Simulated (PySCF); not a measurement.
# BHLYP/cc-pVTZ run of F2 (fluorine)

What is the vertical ionisation energy of F2 (fluorine) at BHLYP/cc-pVTZ? 

Program for the calculation: PySCF 2.14.0.

1 further run of the same task is left out (set aside as unsound or not needed). Runs told in other sessions of the task aren't counted.

**Measured values to compare with.**

From NIST CCCBDB; in doubt, as an older value, an estimate or one at odds with other calculations, for the gas: vertical ionisation energy 15.7 eV.

The runs below are set against these values where they give the same quantity.

## Step 1: The molecule

F2: 2 atoms, total charge 0, spin state singlet. As SMILES, `FF`. Geometry: relaxed at PBE0-D4/def2-TZVP.

Bond lengths: F1–F2 1.376 Å.

## Step 2: A single-point energy at BHLYP/cc-pVTZ

calc.py

```python
# FF
from pyscf import gto, dft

mol = gto.Mole()
mol.atom = [
    ('F', (-0.583900, 0.212400, -0.295000)),
    ('F', (0.583900, -0.212400, 0.295000)),
]
mol.max_memory = 1860
mol.basis = 'cc-pvtz'
mol.verbose = 4
mol.build()

ks = dft.RKS(mol, xc='bhandhlyp')
ks.grids.level = 5
ks.conv_tol = 1e-10
ks.kernel()
if not ks.converged:
    ks = ks.newton().run(ks.mo_coeff, ks.mo_occ)

etot = ks.e_tot
print('Final energy', etot)
```

The run is started by

```bash
$ OMP_NUM_THREADS=1 python calc.py
```

The program printed:

```text
<dir> SyntaxWarning: invalid escape sequence '\W'
  S = {(paw_set(r)[0], bool(re.search(r"spin_orbit\W+true|paw_fr", str((r.get("files") or {}).get("input") or "")) or re.search("(?i)spin.orbit\W+(value\W+)?(true|yes)|value\W+spin-orbit", json.dumps(r.get("inputs"), default=str)))) for r in records}

PySCF version 2.14.0

[INPUT] num. atoms = 2
[INPUT] num. electrons = 18
[INPUT] charge = 0
[INPUT] spin (= nelec alpha-beta = 2S) = 0
[INPUT] symmetry False subgroup None
[INPUT] Mole.unit = angstrom
[INPUT] Symbol           X                Y                Z      unit          X                Y                Z       unit  Magmom
[INPUT]  1 F     -0.583900000000   0.212400000000  -0.295000000000 AA   -1.103411084134   0.401377828858  -0.557469206747 Bohr   0.0
[INPUT]  2 F      0.583900000000  -0.212400000000   0.295000000000 AA    1.103411084134  -0.401377828858   0.557469206747 Bohr   0.0

nuclear repulsion = 31.1594507629376
number of shells = 18
number of NR pGTOs = 84
number of NR cGTOs = 60
basis = cc-pvtz
ecp = {}

******** <class 'pyscf.dft.rks.RKS'> ********
method = RKS
initial guess = minao
damping factor = 0
level_shift factor = 0
DIIS = <class 'pyscf.scf.diis.CDIIS'>
diis_start_cycle = 1
diis_space = 8
diis_damp = 0
SCF conv_tol = 1e-10
SCF conv_tol_grad = None
SCF max_cycles = 50
direct_scf = True
direct_scf_tol = 1e-13
XC library pyscf.dft.libxc version 7.0.0
    S. Lehtola, C. Steigemann, M. J.T. Oliveira, and M. A.L. Marques.,  SoftwareX 7, 1–5 (2018)
XC functionals = bhandhlyp
    Defined through Gaussian implementation.
radial grids:
    Treutler-Ahlrichs [JCP 102, 346 (1995); DOI:10.1063/1.469408] (M4) radial grids

becke partition: Becke, JCP 88, 2547 (1988); DOI:10.1063/1.454033
pruning grids: <function nwchem_prune>
grids dens level: 5
symmetrized grids: False
atomic radii adjust function: <function treutler_atomic_radii_adjust>
small_rho_cutoff = 0
Set gradient conv threshold to 1e-05
Initial guess from minao.
tot grids = 87760
init E= -199.508818958648
  HOMO = -0.455110179698767  LUMO = -0.200029945033622  gap/eV = 6.94109
cycle= 1 E= -199.490355470361  delta_E= 0.0185  |g|= 0.308  |ddm|= 1.11
  HOMO = -0.532185563593783  LUMO = -0.0760100382936866  gap/eV = 12.41317
cycle= 2 E= -199.49988764474  delta_E= -0.00953  |g|= 0.134  |ddm|= 0.136
  HOMO = -0.506477704595993  LUMO = -0.0404547333526128  gap/eV = 12.68113
cycle= 3 E= -199.501894065551  delta_E= -0.00201  |g|= 0.021  |ddm|= 0.0467
  HOMO = -0.512557713956812  LUMO = -0.0460315406748713  gap/eV = 12.69482
cycle= 4 E= -199.501944982496  delta_E= -5.09e-05  |g|= 0.00628  |ddm|= 0.0101
  HOMO = -0.511323830655864  LUMO = -0.0444745461275335  gap/eV = 12.70362
cycle= 5 E= -199.501949617381  delta_E= -4.63e-06  |g|= 0.00036  |ddm|= 0.0026
  HOMO = -0.511336662841138  LUMO = -0.0444800435028689  gap/eV = 12.70382
cycle= 6 E= -199.501949633555  delta_E= -1.62e-08  |g|= 3.36e-05  |ddm|= 0.000129
  HOMO = -0.511332441111099  LUMO = -0.0444765617451335  gap/eV = 12.70380
cycle= 7 E= -199.501949633698  delta_E= -1.44e-10  |g|= 1.5e-06  |ddm|= 1.1e-05
  HOMO = -0.511332774048469  LUMO = -0.0444770228314137  gap/eV = 12.70379
cycle= 8 E= -199.501949633698  delta_E= 4.26e-13  |g|= 7.54e-08  |ddm|= 7.55e-07
  HOMO = -0.511332752594004  LUMO = -0.0444770043266374  gap/eV = 12.70379
Extra cycle  E= -199.501949633698  delta_E= -2.27e-13  |g|= 3.14e-08  |ddm|= 6.11e-08
converged SCF energy = -199.501949633698
Final energy -199.5019496336982
```

Run time: 3 s. Hardware: 1 thread of Arm Neoverse V1, shared host; peak memory 0.28 GiB.

## Step 3: The doublet cation at the same level

calc.py

```python
from pyscf import gto, dft

system = gto.M(
    atom='F -0.583900 0.212400 -0.295000; F 0.583900 -0.212400 0.295000',
    verbose=4,
    spin=1,
    charge=1,
    basis='cc-pvtz',
    max_memory=1860,
)

myscf = dft.UKS(system)
myscf.xc = 'bhandhlyp'
myscf.conv_tol = 1e-10
myscf.grids.level = 5
myscf.kernel()
if not myscf.converged:
    myscf = myscf.newton().run(myscf.mo_coeff, myscf.mo_occ)

e_tot = myscf.e_tot
print('Final energy', e_tot)
```

The run is started by

```bash
$ OMP_NUM_THREADS=1 python calc.py
```

The program printed:

```text
<dir> SyntaxWarning: invalid escape sequence '\W'
  S = {(paw_set(r)[0], bool(re.search(r"spin_orbit\W+true|paw_fr", str((r.get("files") or {}).get("input") or "")) or re.search("(?i)spin.orbit\W+(value\W+)?(true|yes)|value\W+spin-orbit", json.dumps(r.get("inputs"), default=str)))) for r in records}

PySCF version 2.14.0

[INPUT] num. atoms = 2
[INPUT] num. electrons = 17
[INPUT] charge = 1
[INPUT] spin (= nelec alpha-beta = 2S) = 1
[INPUT] symmetry False subgroup None
[INPUT] Mole.unit = angstrom
[INPUT] Symbol           X                Y                Z      unit          X                Y                Z       unit  Magmom
[INPUT]  1 F     -0.583900000000   0.212400000000  -0.295000000000 AA   -1.103411084134   0.401377828858  -0.557469206747 Bohr   0.0
[INPUT]  2 F      0.583900000000  -0.212400000000   0.295000000000 AA    1.103411084134  -0.401377828858   0.557469206747 Bohr   0.0

nuclear repulsion = 31.1594507629376
number of shells = 18
number of NR pGTOs = 84
number of NR cGTOs = 60
basis = cc-pvtz
ecp = {}

******** <class 'pyscf.dft.uks.UKS'> ********
method = UKS
initial guess = minao
damping factor = 0
level_shift factor = 0
DIIS = <class 'pyscf.scf.diis.CDIIS'>
diis_start_cycle = 1
diis_space = 8
diis_damp = 0
SCF conv_tol = 1e-10
SCF conv_tol_grad = None
SCF max_cycles = 50
direct_scf = True
direct_scf_tol = 1e-13
number electrons alpha = 9  beta = 8
XC library pyscf.dft.libxc version 7.0.0
    S. Lehtola, C. Steigemann, M. J.T. Oliveira, and M. A.L. Marques.,  SoftwareX 7, 1–5 (2018)
XC functionals = bhandhlyp
    Defined through Gaussian implementation.
radial grids:
    Treutler-Ahlrichs [JCP 102, 346 (1995); DOI:10.1063/1.469408] (M4) radial grids

becke partition: Becke, JCP 88, 2547 (1988); DOI:10.1063/1.454033
pruning grids: <function nwchem_prune>
grids dens level: 5
symmetrized grids: False
atomic radii adjust function: <function treutler_atomic_radii_adjust>
small_rho_cutoff = 0
Set gradient conv threshold to 1e-05
tot grids = 87760
init E= -199.508818958648
[... the frontier-level lines of each cycle are left out ...]


cycle= 1 E= -198.811823589098  delta_E= 0.697  |g|= 0.547  |ddm|= 0.871
cycle= 2 E= -198.884250916677  delta_E= -0.0724  |g|= 0.328  |ddm|= 0.372
cycle= 3 E= -198.90887978278  delta_E= -0.0246  |g|= 0.0193  |ddm|= 0.109
cycle= 4 E= -198.90904736142  delta_E= -0.000168  |g|= 0.00512  |ddm|= 0.0111
cycle= 5 E= -198.909058901742  delta_E= -1.15e-05  |g|= 0.0015  |ddm|= 0.00304
cycle= 6 E= -198.909059744968  delta_E= -8.43e-07  |g|= 0.000215  |ddm|= 0.000845
cycle= 7 E= -198.909059777411  delta_E= -3.24e-08  |g|= 3.88e-05  |ddm|= 0.000167
cycle= 8 E= -198.909059778734  delta_E= -1.32e-09  |g|= 5.87e-06  |ddm|= 3.59e-05
cycle= 9 E= -198.909059778762  delta_E= -2.84e-11  |g|= 5.92e-07  |ddm|= 5.76e-06
Extra cycle  E= -198.909059778763  delta_E= -6.25e-13  |g|= 1.96e-07  |ddm|= 4.13e-07
converged SCF energy = -198.909059778763  <S^2> = 0.75697042  2S+1 = 2.0069583
Final energy -198.90905977876275
```

It took 5.1 s on 1 thread of Arm Neoverse V1, shared host; peak memory 0.29 GiB.

## Step 4: Results

Level: BHLYP/cc-pVTZ.

```
                                          quantity          value
                          singlet F2: total energy  -199.50195 Eh
                         singlet F2: dipole moment         0.00 D
                           singlet F2: HOMO energy      -13.91 eV
                           singlet F2: LUMO energy       -1.21 eV
                         singlet F2: HOMO–LUMO gap       12.70 eV
                      doublet cation: total energy  -198.90906 Eh
doublet cation: HOMO energy (highest over α and β)      -26.97 eV
 doublet cation: LUMO energy (lowest over α and β)      -18.41 eV
                              doublet cation: ⟨S²⟩          0.757
vertical ionisation energy (to the doublet cation)      16.133 eV
```

The vertical ionisation energy comes to 16.13 eV (1557 kJ/mol). The negative HOMO energy of the first species, 13.91 eV, lies 2.22 eV below that difference. The measured vertical value is 15.70 eV (NIST CCCBDB; in doubt, as an older value, an estimate or one at odds with other calculations): this level is 0.43 eV (2.8 %) too high.
